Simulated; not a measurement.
In r²SCAN in a plane-wave PAW code, GaSe in the hexagonal phase (P6_3/mmc; Ga on 4f, Se on 4f) relaxes to a = 3.772 Å, c = 16.693 Å. Ga has 3 nearest neighbours from 2.46 Å (trigonal pyramidal); Se has 3 nearest neighbours from 2.46 Å (trigonal pyramidal). Its formation energy from the elements is -0.69 eV/atom, with no fitted shifts.

The Kohn–Sham gap is 1.60 eV (direct). The valence maximum lies at Γ and the conduction minimum at Γ.

Measured, for comparison: gap (eV) 2.02 [temperature not stated; as given in Sangtae Kim, Miso Lee, Changho Hong et al., Scientific Data (2020), doi:10.1038/s41597-020-00723-8] against 1.60 (no spin–orbit coupling). The calculation is for a static lattice.

The cell was relaxed with r²SCAN under the symmetry of its start. A crystal of weakly bound layers computed without a dispersion correction: the cell and the soft elastic constants depend strongly on that. The references are the lowest solids computed at this level, not always the standard phases. Spin–orbit coupling is left out wherever it is not named.

Potentials: the earlier of the program's two PAW sets. The files were generated under PBE; for other functionals the program regenerates the frozen cores, and for LDA and PBEsol the local potential too.
